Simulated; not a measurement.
# SiH3+ (triplet): correlated methods under varied settings at distance Si1–H3 = 1.372 Å, part 2 of 3

Gaussian basis; the settings change from run to run. The steps go on from the part before.

## Step 8: MRCISD+Q(relaxed)(6,7)/cc-pVDZ

File in.yaml:

```yaml
crystal:
  periodic: [false, false, false]
  atoms:
    - {symbol: Si, position_ang: [0.002706, 0.065203, -0.068937]}
    - {symbol: H, position_ang: [0.002706, -1.227944, -0.813669]}
    - {symbol: H, position_ang: [0.358517, -0.256666, 1.216436]}
    - {symbol: H, position_ang: [-0.436615, -0.332209, 1.518117]}
basis:
  gaussian: {orbitals: cc-pVDZ}
total_charge: 1
magnetization: {spin_polarized: false, initial_magnetization: 2}
correlation: {method: fic_mrcisd_q_relaxed, electrons: valence, active_space: {window: {electrons: 6, orbitals: 7}, states: [{multiplicity: 3, weights: [1, 1, 1, 1]}], root: 2}}
```

Command:

```
$ dft run in.yaml --threads 1 --pin off --events-out ev --progress --plain --max-ram 2393MiB
```

The log of the run:

```text
Functional definition: HF
  name "HF"
  cite "Fock, Z. Phys. 61, 126 (1930) doi:10.1007/BF01340294"
  parent pbe
  exchange = exact_x
  correlation = 0
613 factors; integrals over basis functions are off by at most 1.9e-7 eV
mean field evaluation 1: about -7896.4931 eV, gradient 8.7e0 eV
mean field evaluation 2: about -7896.4964 eV, gradient 8.7e0 eV
mean field evaluation 4: about -7897.2261 eV, gradient 6.1e-1 eV
mean field evaluation 8: about -7897.2341 eV, gradient 1.4e-3 eV
mean field -7897.23405840 eV, -290.2179987087 hartree, gradient 2.8e-6 eV, S^2 2.000000; 0 other end points of the search recorded, 0 dependent functions left out
reference -7897.23405840 eV, -290.2179987087 hartree; 9, 7 occupied and 24, 26 virtual orbitals, 613 factors
state -7898.03521859 eV, -290.2474408027 hartree
state -7893.37430851 eV, -290.0761555165 hartree
state -7892.65033653 eV, -290.0495500371 hartree
state -7891.95846250 eV, -290.0241241351 hartree
contracted CI cycle   1: correlation -0.00000000 eV, -0.0000000000 hartree, residual 1.05e1 eV
contracted CI cycle   2: correlation -1.87179507 eV, -0.0687871999 hartree, residual 2.33e0 eV
contracted CI cycle   3: correlation -1.97332296 eV, -0.0725182811 hartree, residual 7.38e-1 eV
contracted CI cycle   4: correlation -1.98338700 eV, -0.0728881278 hartree, residual 2.52e-1 eV
contracted CI cycle   5: correlation -1.98492166 eV, -0.0729445257 hartree, residual 1.23e-1 eV
contracted CI cycle   6: correlation -1.98523965 eV, -0.0729562117 hartree, residual 6.05e-2 eV
contracted CI cycle   7: correlation -1.98531617 eV, -0.0729590235 hartree, residual 2.77e-2 eV
contracted CI cycle   8: correlation -1.98533160 eV, -0.0729595906 hartree, residual 1.16e-2 eV
contracted CI cycle   9: correlation -1.98533411 eV, -0.0729596827 hartree, residual 4.35e-3 eV
contracted CI cycle  10: correlation -1.98533444 eV, -0.0729596950 hartree, residual 1.55e-3 eV
contracted CI cycle  11: correlation -1.98533448 eV, -0.0729596965 hartree, residual 5.47e-4 eV
state -7898.03521859 eV, -290.2474408027 hartree; corrected -7900.11319251 eV, -290.3238049357 hartree
contracted CI cycle   1: correlation 0.00000000 eV, 0.0000000000 hartree, residual 1.03e1 eV
contracted CI cycle   2: correlation -1.79869327 eV, -0.0661007584 hartree, residual 2.29e0 eV
contracted CI cycle   3: correlation -1.79769082 eV, -0.0660639192 hartree, residual 2.29e0 eV
contracted CI cycle   4: correlation -1.88686229 eV, -0.0693409102 hartree, residual 1.50e0 eV
contracted CI cycle   5: correlation -1.87871609 eV, -0.0690415428 hartree, residual 1.26e0 eV
contracted CI cycle   6: correlation -1.90822768 eV, -0.0701260739 hartree, residual 6.37e-1 eV
contracted CI cycle   7: correlation -1.92258376 eV, -0.0706536501 hartree, residual 4.55e-1 eV
contracted CI cycle   8: correlation -1.91842089 eV, -0.0705006672 hartree, residual 4.01e-1 eV
contracted CI cycle   9: correlation -1.92218390 eV, -0.0706389553 hartree, residual 3.04e-1 eV
contracted CI cycle  10: correlation -1.92144177 eV, -0.0706116825 hartree, residual 5.67e-1 eV
contracted CI cycle  11: correlation -1.92490464 eV, -0.0707389407 hartree, residual 2.33e-1 eV
contracted CI cycle  12: correlation -1.92641397 eV, -0.0707944075 hartree, residual 3.00e-1 eV
contracted CI cycle  13: correlation -1.92614045 eV, -0.0707843560 hartree, residual 1.44e-1 eV
contracted CI cycle  14: correlation -1.92654845 eV, -0.0707993497 hartree, residual 9.94e-2 eV
contracted CI cycle  15: correlation -1.92638039 eV, -0.0707931734 hartree, residual 1.28e-1 eV
contracted CI cycle  16: correlation -1.92673531 eV, -0.0708062165 hartree, residual 5.12e-2 eV
contracted CI cycle  17: correlation -1.92679021 eV, -0.0708082343 hartree, residual 2.60e-2 eV
contracted CI cycle  18: correlation -1.92678381 eV, -0.0708079989 hartree, residual 4.04e-2 eV
contracted CI cycle  19: correlation -1.92680761 eV, -0.0708088735 hartree, residual 1.88e-2 eV
contracted CI cycle  20: correlation -1.92674145 eV, -0.0708064423 hartree, residual 3.35e-1 eV
contracted CI cycle  21: correlation -1.92681693 eV, -0.0708092163 hartree, residual 1.39e-2 eV
contracted CI cycle  22: correlation -1.92682189 eV, -0.0708093985 hartree, residual 1.31e-2 eV
contracted CI cycle  23: correlation -1.92682139 eV, -0.0708093799 hartree, residual 9.76e-3 eV
contracted CI cycle  24: correlation -1.92682409 eV, -0.0708094791 hartree, residual 7.17e-3 eV
contracted CI cycle  25: correlation -1.92682555 eV, -0.0708095328 hartree, residual 4.32e-3 eV
contracted CI cycle  26: correlation -1.92682510 eV, -0.0708095164 hartree, residual 4.53e-3 eV
contracted CI cycle  27: correlation -1.92682541 eV, -0.0708095278 hartree, residual 2.24e-3 eV
contracted CI cycle  28: correlation -1.92682537 eV, -0.0708095262 hartree, residual 4.60e-3 eV
contracted CI cycle  29: correlation -1.92682551 eV, -0.0708095315 hartree, residual 1.30e-3 eV
contracted CI cycle  30: correlation -1.92682555 eV, -0.0708095329 hartree, residual 1.24e-3 eV
contracted CI cycle  31: correlation -1.92682555 eV, -0.0708095328 hartree, residual 7.22e-4 eV
state -7893.37430851 eV, -290.0761555165 hartree; corrected -7895.39395034 eV, -290.1503759848 hartree
contracted CI cycle   1: correlation 0.00000000 eV, 0.0000000000 hartree, residual 9.81e0 eV
contracted CI cycle   2: correlation -1.82152402 eV, -0.0669397732 hartree, residual 2.22e0 eV
contracted CI cycle   3: correlation -1.93722275 eV, -0.0711916228 hartree, residual 1.33e0 eV
contracted CI cycle   4: correlation -1.92755454 eV, -0.0708363228 hartree, residual 1.87e0 eV
contracted CI cycle   5: correlation -1.93400412 eV, -0.0710733407 hartree, residual 8.10e-1 eV
contracted CI cycle   6: correlation -1.94326920 eV, -0.0714138257 hartree, residual 2.88e-1 eV
contracted CI cycle   7: correlation -1.94613454 eV, -0.0715191252 hartree, residual 1.97e-1 eV
contracted CI cycle   8: correlation -1.94756840 eV, -0.0715718187 hartree, residual 3.29e-1 eV
contracted CI cycle   9: correlation -1.94762279 eV, -0.0715738173 hartree, residual 2.35e-1 eV
contracted CI cycle  10: correlation -1.94751528 eV, -0.0715698666 hartree, residual 1.03e-1 eV
contracted CI cycle  11: correlation -1.94783450 eV, -0.0715815977 hartree, residual 6.46e-2 eV
contracted CI cycle  12: correlation -1.94799777 eV, -0.0715875976 hartree, residual 5.80e-2 eV
contracted CI cycle  13: correlation -1.94816598 eV, -0.0715937792 hartree, residual 2.15e-1 eV
contracted CI cycle  14: correlation -1.94827221 eV, -0.0715976833 hartree, residual 2.05e-1 eV
contracted CI cycle  15: correlation -1.94817814 eV, -0.0715942260 hartree, residual 5.28e-2 eV
contracted CI cycle  16: correlation -1.94830586 eV, -0.0715989197 hartree, residual 5.64e-2 eV
contracted CI cycle  17: correlation -1.94847268 eV, -0.0716050503 hartree, residual 6.89e-2 eV
contracted CI cycle  18: correlation -1.94869133 eV, -0.0716130856 hartree, residual 2.44e-1 eV
contracted CI cycle  19: correlation -1.94914147 eV, -0.0716296277 hartree, residual 4.13e-1 eV
contracted CI cycle  20: correlation -1.94875227 eV, -0.0716153249 hartree, residual 6.00e-2 eV
contracted CI cycle  21: correlation -1.94885534 eV, -0.0716191127 hartree, residual 3.71e-2 eV
contracted CI cycle  22: correlation -1.94889245 eV, -0.0716204765 hartree, residual 2.25e-2 eV
contracted CI cycle  23: correlation -1.94889241 eV, -0.0716204749 hartree, residual 1.99e-2 eV
contracted CI cycle  24: correlation -1.94889310 eV, -0.0716205004 hartree, residual 3.01e-2 eV
contracted CI cycle  25: correlation -1.94890089 eV, -0.0716207866 hartree, residual 7.93e-3 eV
contracted CI cycle  26: correlation -1.94890269 eV, -0.0716208530 hartree, residual 4.98e-3 eV
contracted CI cycle  27: correlation -1.94890368 eV, -0.0716208892 hartree, residual 4.97e-3 eV
contracted CI cycle  28: correlation -1.94890343 eV, -0.0716208801 hartree, residual 3.75e-3 eV
contracted CI cycle  29: correlation -1.94890357 eV, -0.0716208850 hartree, residual 2.79e-3 eV
contracted CI cycle  30: correlation -1.94890371 eV, -0.0716208904 hartree, residual 1.22e-3 eV
state -7892.65033653 eV, -290.0495500371 hartree; corrected -7894.70541573 eV, -290.1250728044 hartree
contracted CI cycle   1: correlation 0.00000000 eV, 0.0000000000 hartree, residual 9.93e0 eV
contracted CI cycle   2: correlation -1.81548979 eV, -0.0667180193 hartree, residual 2.26e0 eV
contracted CI cycle   3: correlation -1.92843156 eV, -0.0708685527 hartree, residual 9.20e-1 eV
contracted CI cycle   4: correlation -1.94511203 eV, -0.0714815487 hartree, residual 5.27e-1 eV
contracted CI cycle   5: correlation -1.96787256 eV, -0.0723179829 hartree, residual 1.22e0 eV
contracted CI cycle   6: correlation -1.95521721 eV, -0.0718529072 hartree, residual 4.77e-1 eV
contracted CI cycle   7: correlation -1.96271917 eV, -0.0721285993 hartree, residual 7.04e-1 eV
contracted CI cycle   8: correlation -2.04586858 eV, -0.0751842837 hartree, residual 2.62e0 eV
contracted CI cycle   9: correlation -1.93397475 eV, -0.0710722612 hartree, residual 7.12e-1 eV
contracted CI cycle  10: correlation -1.94520627 eV, -0.0714850120 hartree, residual 3.82e-1 eV
contracted CI cycle  11: correlation -2.03164253 eV, -0.0746614858 hartree, residual 6.84e0 eV
contracted CI cycle  12: correlation -1.95058659 eV, -0.0716827351 hartree, residual 6.54e-1 eV
contracted CI cycle  13: correlation -1.95429852 eV, -0.0718191461 hartree, residual 2.95e-1 eV
contracted CI cycle  14: correlation -1.95936811 eV, -0.0720054499 hartree, residual 4.41e-1 eV
contracted CI cycle  15: correlation -1.96284911 eV, -0.0721333743 hartree, residual 3.40e-1 eV
contracted CI cycle  16: correlation -1.96284846 eV, -0.0721333505 hartree, residual 3.38e-1 eV
contracted CI cycle  17: correlation -1.88010722 eV, -0.0690926661 hartree, residual 3.47e0 eV
contracted CI cycle  18: correlation -1.95140370 eV, -0.0717127633 hartree, residual 3.50e-1 eV
contracted CI cycle  19: correlation -1.94838783 eV, -0.0716019322 hartree, residual 8.32e-1 eV
contracted CI cycle  20: correlation -1.95456921 eV, -0.0718290937 hartree, residual 5.68e-1 eV
contracted CI cycle  21: correlation -1.95764667 eV, -0.0719421883 hartree, residual 2.29e-1 eV
contracted CI cycle  22: correlation -1.96133005 eV, -0.0720775498 hartree, residual 3.37e-1 eV
contracted CI cycle  23: correlation -1.96718677 eV, -0.0722927804 hartree, residual 4.95e-1 eV
contracted CI cycle  24: correlation -1.96506510 eV, -0.0722148104 hartree, residual 4.24e-1 eV
contracted CI cycle  25: correlation -1.94198133 eV, -0.0713664976 hartree, residual 1.06e0 eV
contracted CI cycle  26: correlation -1.95341761 eV, -0.0717867730 hartree, residual 2.74e-1 eV
contracted CI cycle  27: correlation -1.95632656 eV, -0.0718936751 hartree, residual 3.78e-1 eV
contracted CI cycle  28: correlation -1.95714518 eV, -0.0719237589 hartree, residual 2.22e-1 eV
contracted CI cycle  29: correlation -1.95683761 eV, -0.0719124557 hartree, residual 1.14e-1 eV
contracted CI cycle  30: correlation -1.95760901 eV, -0.0719408040 hartree, residual 1.37e-1 eV
contracted CI cycle  31: correlation -1.95935174 eV, -0.0720048483 hartree, residual 2.37e-1 eV
contracted CI cycle  32: correlation -1.95934683 eV, -0.0720046680 hartree, residual 2.28e-1 eV
contracted CI cycle  33: correlation -1.96278278 eV, -0.0721309368 hartree, residual 1.01e0 eV
contracted CI cycle  34: correlation -1.95577048 eV, -0.0718732393 hartree, residual 1.72e-1 eV
contracted CI cycle  35: correlation -1.95657271 eV, -0.0719027209 hartree, residual 1.07e-1 eV
contracted CI cycle  36: correlation -1.95698132 eV, -0.0719177369 hartree, residual 7.71e-2 eV
contracted CI cycle  37: correlation -1.95685933 eV, -0.0719132540 hartree, residual 6.14e-2 eV
contracted CI cycle  38: correlation -1.95701498 eV, -0.0719189741 hartree, residual 6.21e-2 eV
contracted CI cycle  39: correlation -1.95735004 eV, -0.0719312873 hartree, residual 1.10e-1 eV
contracted CI cycle  40: correlation -1.95785797 eV, -0.0719499534 hartree, residual 2.89e-1 eV
contracted CI cycle  41: correlation -1.95712285 eV, -0.0719229382 hartree, residual 1.34e-1 eV
contracted CI cycle  42: correlation -1.95632554 eV, -0.0718936377 hartree, residual 1.37e-1 eV
contracted CI cycle  43: correlation -1.95674806 eV, -0.0719091648 hartree, residual 6.22e-2 eV
contracted CI cycle  44: correlation -1.95694192 eV, -0.0719162892 hartree, residual 7.40e-2 eV
contracted CI cycle  45: correlation -1.95687532 eV, -0.0719138417 hartree, residual 8.39e-2 eV
contracted CI cycle  46: correlation -1.95690753 eV, -0.0719150254 hartree, residual 3.28e-2 eV
contracted CI cycle  47: correlation -1.95696378 eV, -0.0719170926 hartree, residual 3.48e-2 eV
contracted CI cycle  48: correlation -1.95708898 eV, -0.0719216935 hartree, residual 8.03e-2 eV
contracted CI cycle  49: correlation -1.95698627 eV, -0.0719179190 hartree, residual 6.07e-2 eV
contracted CI cycle  50: correlation -1.95669007 eV, -0.0719070339 hartree, residual 1.33e-1 eV
contracted CI cycle  51: correlation -1.95683348 eV, -0.0719123040 hartree, residual 3.10e-2 eV
contracted CI cycle  52: correlation -1.95687423 eV, -0.0719138015 hartree, residual 3.10e-2 eV
contracted CI cycle  53: correlation -1.95688702 eV, -0.0719142716 hartree, residual 1.86e-2 eV
contracted CI cycle  54: correlation -1.95688700 eV, -0.0719142707 hartree, residual 1.89e-2 eV
contracted CI cycle  55: correlation -1.95691153 eV, -0.0719151724 hartree, residual 2.49e-2 eV
contracted CI cycle  56: correlation -1.95698628 eV, -0.0719179191 hartree, residual 6.13e-2 eV
contracted CI cycle  57: correlation -1.95689655 eV, -0.0719146218 hartree, residual 9.61e-2 eV
contracted CI cycle  58: correlation -1.95689713 eV, -0.0719146432 hartree, residual 1.08e-1 eV
contracted CI cycle  59: correlation -1.95684443 eV, -0.0719127065 hartree, residual 2.68e-2 eV
contracted CI cycle  60: correlation -1.95686712 eV, -0.0719135403 hartree, residual 1.73e-2 eV
contracted CI cycle  61: correlation -1.95688129 eV, -0.0719140610 hartree, residual 1.50e-2 eV
contracted CI cycle  62: correlation -1.95688099 eV, -0.0719140500 hartree, residual 1.36e-2 eV
contracted CI cycle  63: correlation -1.95688860 eV, -0.0719143298 hartree, residual 2.72e-2 eV
contracted CI cycle  64: correlation -1.95695103 eV, -0.0719166238 hartree, residual 6.00e-2 eV
contracted CI cycle  65: correlation -1.95680563 eV, -0.0719112807 hartree, residual 6.02e-2 eV
contracted CI cycle  66: correlation -1.95686081 eV, -0.0719133085 hartree, residual 1.76e-2 eV
contracted CI cycle  67: correlation -1.95685151 eV, -0.0719129667 hartree, residual 1.67e-2 eV
contracted CI cycle  68: correlation -1.95685926 eV, -0.0719132514 hartree, residual 1.14e-2 eV
contracted CI cycle  69: correlation -1.95686800 eV, -0.0719135725 hartree, residual 1.43e-2 eV
contracted CI cycle  70: correlation -1.95687168 eV, -0.0719137080 hartree, residual 3.43e-2 eV
contracted CI cycle  71: correlation -1.95686656 eV, -0.0719135197 hartree, residual 2.01e-2 eV
contracted CI cycle  72: correlation -1.95674603 eV, -0.0719090902 hartree, residual 1.25e-1 eV
contracted CI cycle  73: correlation -1.95684514 eV, -0.0719127324 hartree, residual 1.70e-2 eV
contracted CI cycle  74: correlation -1.95686134 eV, -0.0719133278 hartree, residual 2.34e-2 eV
contracted CI cycle  75: correlation -1.95685330 eV, -0.0719130322 hartree, residual 1.25e-2 eV
contracted CI cycle  76: correlation -1.95685532 eV, -0.0719131065 hartree, residual 7.15e-3 eV
contracted CI cycle  77: correlation -1.95685772 eV, -0.0719131949 hartree, residual 8.03e-3 eV
contracted CI cycle  78: correlation -1.95686060 eV, -0.0719133008 hartree, residual 9.88e-3 eV
contracted CI cycle  79: correlation -1.95685914 eV, -0.0719132468 hartree, residual 9.10e-3 eV
contracted CI cycle  80: correlation -1.95682631 eV, -0.0719120407 hartree, residual 7.22e-2 eV
contracted CI cycle  81: correlation -1.95685180 eV, -0.0719129774 hartree, residual 8.58e-3 eV
contracted CI cycle  82: correlation -1.95685435 eV, -0.0719130710 hartree, residual 8.95e-3 eV
contracted CI cycle  83: correlation -1.95685474 eV, -0.0719130853 hartree, residual 4.74e-3 eV
contracted CI cycle  84: correlation -1.95685468 eV, -0.0719130831 hartree, residual 3.45e-3 eV
contracted CI cycle  85: correlation -1.95685530 eV, -0.0719131060 hartree, residual 3.45e-3 eV
contracted CI cycle  86: correlation -1.95685617 eV, -0.0719131378 hartree, residual 5.16e-3 eV
contracted CI cycle  87: correlation -1.95685598 eV, -0.0719131307 hartree, residual 6.86e-3 eV
contracted CI cycle  88: correlation -1.95685719 eV, -0.0719131755 hartree, residual 2.22e-2 eV
contracted CI cycle  89: correlation -1.95685385 eV, -0.0719130527 hartree, residual 4.99e-3 eV
contracted CI cycle  90: correlation -1.95685452 eV, -0.0719130770 hartree, residual 3.10e-3 eV
contracted CI cycle  91: correlation -1.95685479 eV, -0.0719130870 hartree, residual 1.84e-3 eV
contracted CI cycle  92: correlation -1.95685475 eV, -0.0719130857 hartree, residual 1.63e-3 eV
contracted CI cycle  93: correlation -1.95685485 eV, -0.0719130894 hartree, residual 1.77e-3 eV
contracted CI cycle  94: correlation -1.95685500 eV, -0.0719130948 hartree, residual 1.95e-3 eV
contracted CI cycle  95: correlation -1.95685529 eV, -0.0719131056 hartree, residual 5.96e-3 eV
contracted CI cycle  96: correlation -1.95685478 eV, -0.0719130867 hartree, residual 2.65e-3 eV
contracted CI cycle  97: correlation -1.95685443 eV, -0.0719130738 hartree, residual 3.80e-3 eV
contracted CI cycle  98: correlation -1.95685469 eV, -0.0719130836 hartree, residual 1.48e-3 eV
contracted CI cycle  99: correlation -1.95685478 eV, -0.0719130869 hartree, residual 1.20e-3 eV
contracted CI cycle 100: correlation -1.95685477 eV, -0.0719130865 hartree, residual 2.85e-3 eV
contracted CI cycle 101: correlation -1.95685478 eV, -0.0719130868 hartree, residual 9.56e-4 eV
state -7891.95846250 eV, -290.0241241351 hartree; corrected -7894.02654798 eV, -290.1001248750 hartree
Total energy: -7894.70541573 eV, -290.1250728044 hartree
```

It took 12 s on 1 thread of AMD EPYC 7B13, shared host.

From the report: 1,225 determinants; active occupations (of the averaged states) 1.97, 1.61, 1.19, 0.75, 0.27, 0.19, 0.02.

[end of part 2 of 3]
